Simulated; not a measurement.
**BH₂− (triplet): trial inputs and their diagnosis at a displaced geometry (v1)**

2 inputs are run for BH₂− (triplet) as typed; the log has to tell whether the result can be used and what must change.

Program: an electronic-structure code, Gaussian basis. Level of theory: the settings change from run to run. These are calculated values, not measurements.

27 further runs of the same task are left out: 2 for a known fault of the program, 9 that didn't finish, 16 set aside as unsound or not needed.

## Step 1: What is computed

The geometry is a PBE0/def2-TZVPD stationary point (not a proven minimum) with its atoms shifted at random (size 0.040 Å).

3 atoms, charge -1, spin multiplicity 3.

Atoms are counted from 1 here; the program's logs count them from 0.

Bond lengths: B1–H2 1.212 Å, B1–H3 1.182 Å. Angles: H2–B1–H3 126.8°.

## Step 2: Attempt 1

Contents of in.yaml:

```yaml
crystal:
  periodic: [false, false, false]
  atoms:
    - {symbol: B, position_ang: [-0.006875, -0.158767, 0.009639]}
    - {symbol: H, position_ang: [-0.008449, 0.795420, -2.073237]}
    - {symbol: H, position_ang: [0.082189, 0.907498, 1.969838]}
basis:
  gaussian: {orbitals: 6-31G}
total_charge: -1
magnetization: {spin_polarized: true, initial_magnetization: 2}
hamiltonian: {xc: {name: PBE0}}
correlation: {method: ccsd, electrons: all, diis_vectors: 1}
```

Launch:

```sh
> dft run in.yaml --threads 1 --pin off --events-out ev --progress --plain --max-ram 2393MiB
```

What it wrote (excerpt; [...] marks lines left out):

```text
Functional definition: PBE0
  name "PBE0"
  cite "Adamo & Barone, J. Chem. Phys. 110, 6158 (1999) doi:10.1063/1.478522"
  cite "Perdew, Burke & Ernzerhof, Phys. Rev. Lett. 77, 3865 (1996) doi:10.1103/PhysRevLett.77.3865"
  parent pbe
[...]
190 factors; integrals over basis functions are off by at most 1.2e-4 eV
[...]
mean field -698.87409975 eV, -25.6831494518 hartree, gradient 7.3e-6 eV, S^2 2.043697; 2 other end points of the search recorded, 0 dependent functions left out
reference -694.05106102 eV, -25.5059060477 hartree; 5, 3 occupied and 8, 10 virtual orbitals, 190 factors
second order -1.41894644 eV of doubles, -0.15920019 eV of singles
cycle   1  -1.84165602 eV  change   -3.9e-1 eV  update   7.5e-2
[...]
cycle  34  -2.27478556 eV  change    3.0e-6 eV  update   4.9e-6
WARN: the results are in doubt because among natural orbitals full CI differs from the method by -0.098 eV
Total energy: -696.32584658 eV, -25.5895028753 hartree
In doubt: among natural orbitals full CI differs from the method by -0.098 eV
```

Run time: 0.51 s. Hardware: 1 thread of Intel Xeon at 2.60GHz, shared host.

What is wrong: The run converged, which proves nothing about the input. The coordinates are scaled by the bohr-ångström factor. The shortest distance is 2.23 Å, against 1.18 Å in the geometry of step 1. Its energy belongs to another geometry. To mend it, restore the coordinates in ångström.

## Step 3: Attempt 2

Contents of in.yaml:

```yaml
crystal:
  periodic: [false, false, false]
  atoms:
    - {symbol: B, position_ang: [0.295529, 0.470924, -1.097125]}
    - {symbol: H, position_ang: [-0.004471, 0.420924, -1.097125]}
    - {symbol: H, position_ang: [0.043493, 0.480234, 1.042408]}
basis:
  gaussian: {orbitals: "6-31G*"}
total_charge: -1
magnetization: {spin_polarized: false, initial_magnetization: 2}
correlation: {method: bccd, electrons: outside_noble_gas}
scf: {lower_state_search: light}
```

The command is unchanged.

What it wrote (excerpt; [...] marks lines left out):

```text
Functional definition: HF
  name "HF"
  cite "Fock, Z. Phys. 61, 126 (1930) doi:10.1007/BF01340294"
  parent pbe
[...]
203 factors; integrals over basis functions are off by at most 2.7e-4 eV
[...]
a density is far from that of the atoms, so the factors are made again for it
225 factors; integrals over basis functions are off by at most 1.7e-4 eV
[...]
mean field -612.23117655 eV, -22.4990807532 hartree, gradient 2.5e-6 eV, S^2 2.000000; 3 other end points of the search recorded, 0 dependent functions left out
[...]
determinant -612.23117655 eV, -22.4990807532 hartree, with singles and doubles -614.88398247 eV, -22.5965695724 hartree
determinant -610.17692151 eV, -22.4235882725 hartree, with singles and doubles -612.70306599 eV, -22.5164223701 hartree
1 core orbitals not correlated: weight in the atoms' cores, before any rotation towards them, 0.999 or more for the frozen orbitals, at most 0.000 for the correlated occupied ones
reference -612.23117655 eV, -22.4990807532 hartree; 4, 2 occupied and 14, 16 virtual orbitals, 225 factors
second order -1.77414175 eV of doubles, -0.04758846 eV of singles
cycle   1  -2.67366031 eV  change   -2.1e-2 eV  update   3.6e-2
[...]
cycle  15  -2.65390229 eV  change    1.0e-6 eV  update   6.7e-6
Total energy: -614.88507884 eV, -22.5966098633 hartree
```

Wall time 0.66 s (1 thread of Intel Xeon at 2.60GHz, shared host).

What is wrong: The run converged, which proves nothing about the input. One atom lies on top of another. The shortest distance is 0.30 Å, against 1.18 Å in the geometry of step 1. Its energy belongs to another geometry. Cure: restore its position.

## Step 4: How the runs ended

```tsv
attempt	level	ended	cause	time
1	CCSD/6-31G	converged	the coordinates are scaled by the bohr-ångström factor	0.51 s
2	BCCD on ROHF/6-31G*	converged	one atom lies on top of another	0.66 s
```

2 converged. The input that converges on a wrong geometry or spin is the dangerous one: no error points at it, so geometry and ⟨S²⟩ have to be checked.
